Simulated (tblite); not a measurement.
**nitrosyl chloride: calculation against experiment**

**Experimental background.**

From CRC Handbook of Chemistry and Physics, for the gas at 298.15 K: standard entropy 261.7 J/(mol K).

How close the calculation comes is told at the end.

Species: nitrosyl chloride, ClNO.
Numbering: `[O:1]=[N:2][Cl:3]`

Geometry (PBE0-D3(BJ)/def2-SVP, Å), atoms numbered from 1 in this order:
```
atom  x, y, z in Å
O1    -1.140   -0.314   -0.003
N2    -0.343    0.487   -0.015
Cl3    1.490   -0.208   -0.002
```

GFN2-xTB wavenumbers (cm⁻¹, harmonic, unscaled, at the method's own geometry): 441, 651, 1712. Point group Cs, symmetry number 1. Entropy at 298.15 K and 1 bar in J/(mol K): translation 160.9, rotation 92.1, vibration 5.0.

## Comparison

**Standard entropy at 298.15 K.** Measured: 261.7 J/(mol K) (298.15 K; CRC Handbook of Chemistry and Physics).

```
                                        level  computed (J/(mol K))  computed − measured (J/(mol K))  % (from the printed values)
GFN2-xTB, rigid rotor and harmonic oscillator                 258.0                             -3.7                           -1
```

Ideal gas at 1 bar, most abundant isotopes; table values of this kind come from calorimetry or from spectroscopic constants.

No measured geometry was used, and the causes of the misses weren't examined.

The GFN2-xTB harmonic vibrations run behind this (3 atoms in its input) took 0.02 s on one thread of Arm Neoverse V2, with a peak memory of 0.18 GiB. The host was shared with other jobs.
